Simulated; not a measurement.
# NH₂O (doublet): one geometry, many settings at distance N1–O2 = 2.482 Å, part 2 of 2

Gaussian basis; the settings change from run to run. The steps go on from the part before.

### 6 CCSD(T) on ROHF/cc-pVDZ

Input file in.yaml:

```yaml
crystal:
  periodic: [false, false, false]
  atoms:
    - {symbol: N, position_ang: [0.000000, -0.320856, 1.279862]}
    - {symbol: O, position_ang: [0.000000, 0.278560, -1.128669]}
    - {symbol: H, position_ang: [0.000000, 0.607379, 1.716850]}
    - {symbol: H, position_ang: [0.000000, -0.570338, -1.586504]}
basis:
  gaussian: {orbitals: cc-pVDZ}
magnetization: {spin_polarized: false, initial_magnetization: 1}
correlation: {method: ccsd_t, electrons: outside_noble_gas}
scf: {lower_state_search: off}
```

Launch:

```console
dft run in.yaml --threads 1 --pin off --events-out ev --progress --plain --max-ram 2393MiB
```

The program printed:

```text
Functional definition: HF
  name "HF"
  cite "Fock, Z. Phys. 61, 126 (1930) doi:10.1007/BF01340294"
  parent pbe
  exchange = exact_x
  correlation = 0
these checks for a lower state are left out or cut short: stability, starts, cluster_reference, orbital_swaps, neighbouring_geometries, increment
357 factors; integrals over basis functions are off by at most 1.5e-3 eV
mean field evaluation 1: about -3536.1430 eV, gradient 4.8e1 eV
mean field evaluation 2: about -3536.1692 eV, gradient 4.8e1 eV
mean field evaluation 4: about -3541.0465 eV, gradient 1.8e1 eV
mean field evaluation 8: about -3542.5581 eV, gradient 2.0e0 eV
mean field evaluation 16: about -3542.5764 eV, gradient 4.4e-4 eV
mean field -3542.57637089 eV, -130.1872803857 hartree, gradient 3.1e-6 eV, S^2 0.750000; 0 other end points of the search recorded, 0 dependent functions left out
2 core orbitals not correlated: weight in the atoms' cores, before any rotation towards them, 1.000 or more for the frozen orbitals, at most 0.000 for the correlated occupied ones
reference -3542.57637089 eV, -130.1872803857 hartree; 7, 6 occupied and 29, 30 virtual orbitals, 357 factors
second order -10.64264756 eV of doubles, -0.08572563 eV of singles
cycle   1  -10.09671968 eV  change    -1.5e0 eV  update   1.2e-1
cycle   2  -10.70411396 eV  change   -6.1e-1 eV  update   8.1e-2
cycle   3  -11.02116500 eV  change   -3.2e-1 eV  update   6.3e-2
cycle   4  -11.22738244 eV  change   -2.1e-1 eV  update   5.0e-2
cycle   5  -11.79379826 eV  change   -5.7e-1 eV  update   4.2e-2
cycle   6  -11.60663065 eV  change    1.9e-1 eV  update   2.5e-2
cycle   7  -11.60854686 eV  change   -1.9e-3 eV  update   2.8e-2
cycle   8  -11.60200665 eV  change    6.5e-3 eV  update   2.8e-2
cycle   9  -11.66289753 eV  change   -6.1e-2 eV  update   2.9e-2
cycle  10  -11.76755124 eV  change   -1.0e-1 eV  update   2.8e-2
cycle  11  -11.65963326 eV  change    1.1e-1 eV  update   2.4e-2
cycle  12  -11.70494887 eV  change   -4.5e-2 eV  update   3.0e-2
cycle  13  -11.89429777 eV  change   -1.9e-1 eV  update   3.1e-2
cycle  14  -12.64126963 eV  change   -7.5e-1 eV  update   2.8e-2
cycle  15  -11.91757070 eV  change    7.2e-1 eV  update   2.3e-2
cycle  16  -12.12658682 eV  change   -2.1e-1 eV  update   2.4e-2
cycle  17  -12.54026761 eV  change   -4.1e-1 eV  update   1.7e-2
cycle  18  -12.31092941 eV  change    2.3e-1 eV  update   7.7e-3
cycle  19  -12.44829686 eV  change   -1.4e-1 eV  update   8.3e-3
cycle  20  -12.44493417 eV  change    3.4e-3 eV  update   8.2e-4
cycle  21  -12.42566896 eV  change    1.9e-2 eV  update   3.9e-4
cycle  22  -12.45148052 eV  change   -2.6e-2 eV  update   1.1e-3
cycle  23  -12.43959920 eV  change    1.2e-2 eV  update   6.2e-4
cycle  24  -12.44344426 eV  change   -3.8e-3 eV  update   1.9e-4
cycle  25  -12.44250166 eV  change    9.4e-4 eV  update   7.4e-5
cycle  26  -12.44255211 eV  change   -5.0e-5 eV  update   1.9e-5
cycle  27  -12.44259180 eV  change   -4.0e-5 eV  update   1.3e-5
cycle  28  -12.44258674 eV  change    5.1e-6 eV  update   8.7e-6
cycle  29  -12.44260416 eV  change   -1.7e-5 eV  update   4.2e-6
cycle  30  -12.44260862 eV  change   -4.5e-6 eV  update   2.6e-6
perturbative correction -0.27921422 eV, -0.0102609332 hartree
WARN: these amplitudes may be one of several solutions (largest doubles amplitude 0.20, level shift 7.82 eV)
Total energy: -3555.29819372 eV, -130.6547987516 hartree
Checks for a lower state left out: stability, starts, cluster_reference, orbital_swaps, neighbouring_geometries, increment
```

Wall time 1.4 s (1 thread of Intel Xeon 6975P-C, shared host).

From the report: correlation -12.7218 eV; T1 0.186; largest double amplitude 0.20. The report flags that the cluster equations may have other roots.

### 7 BCCD on ROHF/cc-pVDZ

Changes to in.yaml since step 6:

```diff
@@ -10,3 +10,3 @@
 magnetization: {spin_polarized: false, initial_magnetization: 1}
-correlation: {method: ccsd_t, electrons: outside_noble_gas}
-scf: {lower_state_search: off}
+correlation: {method: bccd, electrons: valence}
+accuracy: high
```

Same command.

The program printed:

```text
Functional definition: HF
  name "HF"
  cite "Fock, Z. Phys. 61, 126 (1930) doi:10.1007/BF01340294"
  parent pbe
  exchange = exact_x
  correlation = 0
724 factors; integrals over basis functions are off by at most 3.1e-9 eV
mean field evaluation 1: about -3536.1430 eV, gradient 4.8e1 eV
mean field evaluation 2: about -3536.1692 eV, gradient 4.8e1 eV
mean field evaluation 4: about -3541.0466 eV, gradient 1.8e1 eV
mean field evaluation 8: about -3542.5582 eV, gradient 2.0e0 eV
mean field evaluation 16: about -3542.5764 eV, gradient 4.4e-4 eV
mean field evaluation 32: about -3542.5759 eV, gradient 2.2e-1 eV
mean field evaluation 64: about -3543.9449 eV, gradient 4.9e0 eV
mean field evaluation 96: about -3540.4977 eV, gradient 1.2e-2 eV
mean field evaluation 128: about -3543.7344 eV, gradient 1.6e-2 eV
mean field evaluation 160: about -3544.1270 eV, gradient 4.8e-6 eV
mean field evaluation 192: about -3544.3263 eV, gradient 2.9e-1 eV
mean field evaluation 224: about -3543.7603 eV, gradient 3.1e-1 eV
mean field evaluation 256: about -3542.5638 eV, gradient 7.4e-1 eV
mean field evaluation 288: about -3544.4263 eV, gradient 3.5e-1 eV
mean field evaluation 320: about -3544.1270 eV, gradient 3.0e-3 eV
mean field evaluation 352: about -3544.3100 eV, gradient 5.3e-3 eV
mean field evaluation 384: about -3532.3308 eV, gradient 6.9e0 eV
mean field evaluation 416: about -3533.2562 eV, gradient 3.5e1 eV
mean field evaluation 448: about -3543.7345 eV, gradient 3.0e-4 eV
mean field evaluation 480: about -3534.9633 eV, gradient 6.2e-1 eV
mean field evaluation 512: about -3543.7345 eV, gradient 1.3e-3 eV
mean field evaluation 544: about -3544.3022 eV, gradient 6.0e-1 eV
mean field evaluation 576: about -3544.1269 eV, gradient 7.9e-2 eV
mean field evaluation 608: about -3540.7980 eV, gradient 2.6e1 eV
mean field evaluation 640: about -3534.8806 eV, gradient 9.0e0 eV
mean field evaluation 672: about -3538.1615 eV, gradient 4.4e0 eV
mean field evaluation 704: about -3544.4295 eV, gradient 1.5e-2 eV
mean field evaluation 736: about -3527.2296 eV, gradient 5.5e1 eV
mean field evaluation 768: about -3544.4262 eV, gradient 6.2e-1 eV
mean field evaluation 800: about -3538.2982 eV, gradient 3.6e0 eV
mean field evaluation 832: about -3534.8189 eV, gradient 9.7e-3 eV
mean field evaluation 864: about -3544.1270 eV, gradient 2.6e-2 eV
mean field evaluation 896: about -3544.3100 eV, gradient 4.7e-3 eV
mean field evaluation 928: about -3541.1582 eV, gradient 7.7e-1 eV
mean field -3544.42946557 eV, -130.2553803592 hartree, gradient 1.7e-8 eV, S^2 0.750000; 20 other end points of the search recorded, 0 dependent functions left out
mean field evaluation 960: about -3547.2260 eV, gradient 2.6e0 eV
mean field evaluation 992: about -3545.8951 eV, gradient 1.3e1 eV
mean field evaluation 1024: about -3542.6846 eV, gradient 6.6e-3 eV
mean field evaluation 1056: about -3547.2557 eV, gradient 2.6e-1 eV
mean field evaluation 1088: about -3547.2206 eV, gradient 2.2e0 eV
mean field evaluation 1120: about -3546.4518 eV, gradient 2.3e-1 eV
mean field evaluation 1152: about -3546.2463 eV, gradient 9.8e-1 eV
mean field evaluation 1184: about -3546.2083 eV, gradient 1.4e-1 eV
mean field evaluation 1216: about -3546.8233 eV, gradient 8.1e0 eV
mean field evaluation 1248: about -3542.5764 eV, gradient 3.0e-7 eV
mean field evaluation 1280: about -3540.4977 eV, gradient 3.8e-7 eV
determinant -3544.42946557 eV, -130.2553803592 hartree, with singles and doubles -3553.08015741 eV, -130.5732874205 hartree
determinant -3544.30996064 eV, -130.2509886340 hartree, with singles and doubles -3552.94420439 eV, -130.5682912392 hartree
determinant -3544.12697864 eV, -130.2442641693 hartree, with singles and doubles -3552.80864272 eV, -130.5633094399 hartree
determinant -3543.73445667 eV, -130.2298392532 hartree, with singles and doubles -3552.39728213 eV, -130.5481922170 hartree
determinant -3542.57637530 eV, -130.1872805476 hartree, with singles and doubles -3554.37019685 eV, -130.6206954957 hartree
determinant -3541.16119718 eV, -130.1352737111 hartree, with singles and doubles -3552.55590254 eV, -130.5540214096 hartree
determinant -3540.49771564 eV, -130.1108912143 hartree, with singles and doubles -3552.56822393 eV, -130.5544742122 hartree
determinant -3542.57637530 eV, -130.1872805476 hartree, with singles and doubles -3555.01901091 eV, -130.6445389724 hartree
determinant -3541.71073904 eV, -130.1554690019 hartree, with singles and doubles -3554.24776059 eV, -130.6161960461 hartree
determinant -3541.71073904 eV, -130.1554690019 hartree, with singles and doubles -3555.03073630 eV, -130.6449698727 hartree
unrestricted determinant -3547.34142072 eV, -130.3623927372 hartree, S^2 1.7406
2 core orbitals not correlated: weight in the atoms' cores, before any rotation towards them, 1.000 or more for the frozen orbitals, at most 0.000 for the correlated occupied ones
reference -3542.57637530 eV, -130.1872805476 hartree; 7, 6 occupied and 29, 30 virtual orbitals, 724 factors
second order -10.64270173 eV of doubles, -0.08572561 eV of singles
cycle   1  -12.76898927 eV  change   -3.3e-1 eV  update   1.0e-1
cycle   2  -12.71304836 eV  change    5.6e-2 eV  update   3.3e-2
cycle   3  -12.61991923 eV  change    9.3e-2 eV  update   1.9e-2
cycle   4  -12.61123004 eV  change    8.7e-3 eV  update   1.8e-2
cycle   5  -12.62560033 eV  change   -1.4e-2 eV  update   1.5e-2
cycle   6  -12.63832978 eV  change   -1.3e-2 eV  update   1.3e-2
cycle   7  -12.63923988 eV  change   -9.1e-4 eV  update   8.5e-3
cycle   8  -12.64259722 eV  change   -3.4e-3 eV  update   5.5e-3
cycle   9  -12.64603225 eV  change   -3.4e-3 eV  update   3.5e-3
cycle  10  -12.64324863 eV  change    2.8e-3 eV  update   1.9e-3
cycle  11  -12.64211559 eV  change    1.1e-3 eV  update   1.2e-3
cycle  12  -12.64158254 eV  change    5.3e-4 eV  update   7.8e-4
cycle  13  -12.64173103 eV  change   -1.5e-4 eV  update   5.1e-4
cycle  14  -12.64170288 eV  change    2.8e-5 eV  update   3.2e-4
cycle  15  -12.64172569 eV  change   -2.3e-5 eV  update   1.7e-4
cycle  16  -12.64169077 eV  change    3.5e-5 eV  update   9.1e-5
cycle  17  -12.64161323 eV  change    7.8e-5 eV  update   5.0e-5
cycle  18  -12.64156660 eV  change    4.7e-5 eV  update   3.0e-5
cycle  19  -12.64154108 eV  change    2.6e-5 eV  update   2.0e-5
cycle  20  -12.64154591 eV  change   -4.8e-6 eV  update   1.3e-5
cycle  21  -12.64155017 eV  change   -4.3e-6 eV  update   8.5e-6
cycle  22  -12.64155158 eV  change   -1.4e-6 eV  update   5.5e-6
cycle  23  -12.64155302 eV  change   -1.4e-6 eV  update   2.9e-6
cycle  24  -12.64155434 eV  change   -1.3e-6 eV  update   1.6e-6
cycle  25  -12.64155462 eV  change   -2.8e-7 eV  update   1.1e-6
cycle  26  -12.64155313 eV  change    1.5e-6 eV  update   6.8e-7
cycle  27  -12.64155307 eV  change    5.6e-8 eV  update   4.3e-7
cycle  28  -12.64154539 eV  change    7.7e-6 eV  update   3.7e-7
cycle  29  -12.64154510 eV  change    2.9e-7 eV  update   3.1e-7
cycle  30  -12.64154491 eV  change    2.0e-7 eV  update   1.7e-7
cycle  31  -12.64154488 eV  change    2.9e-8 eV  update   8.8e-8
cycle  32  -12.64154489 eV  change   -1.4e-8 eV  update   5.3e-8
cycle  33  -12.64154489 eV  change   -3.0e-9 eV  update   2.7e-8
cycle  34  -12.64154489 eV  change   8.3e-10 eV  update   1.6e-8
cycle  35  -12.64154489 eV  change  -6.3e-10 eV  update   9.3e-9
cycle  36  -12.64154490 eV  change   -1.6e-9 eV  update   5.6e-9
cycle  37  -12.64154490 eV  change  -5.2e-11 eV  update   3.1e-9
cycle  38  -12.64154490 eV  change   3.5e-10 eV  update   1.8e-9
cycle  39  -12.64154490 eV  change  -4.6e-11 eV  update  9.9e-10
cycle  40  -12.64154490 eV  change  -1.5e-10 eV  update  5.6e-10
WARN: these amplitudes may be one of several solutions (largest doubles amplitude 0.05, level shift 7.82 eV)
Total energy: -3555.21792019 eV, -130.6518487538 hartree
```

Run time: 8 s. Hardware: 1 thread of Intel Xeon 6975P-C, shared host.

From the report: correlation -12.6415 eV; largest double amplitude 0.05. The report flags that the cluster equations may have other roots.

### 8 All runs side by side

 † marks a result that the program doubts.

```tsv
level	correlated	functions	energy (eV)	time
CCSD on UHF/cc-pVDZ	valence	38	-3555.2278	0.51 s
MP2 on ROHF/cc-pVDZ	valence	38	-3551.9417	0.9 s
CCSDT(Q)/STO-3G (on B3LYP orbitals)	outside noble gas	12	-3501.4062	3.2 s
HF/cc-pVDZ (beside a point charge)		38	-3544.3331	0.54 s
CCSD(T) on ROHF/cc-pVDZ †	outside noble gas	38	-3555.2982	1.4 s
BCCD on ROHF/cc-pVDZ †	valence	38	-3555.2179	8 s
```

### 9 What came out

This closing draws on all 2 parts.

| quantity | value |
| --- | --- |
| runs | 6 |
| quickest | CCSD on UHF/cc-pVDZ, 0.51 s |
| slowest | BCCD on ROHF/cc-pVDZ †, 8 s |

In words: Total energies in different bases, with other cores or another treatment of relativity can't be set against each other. BCCD on ROHF/cc-pVDZ † took 16 times as long as CCSD on UHF/cc-pVDZ; the jobs differ in more than the method.
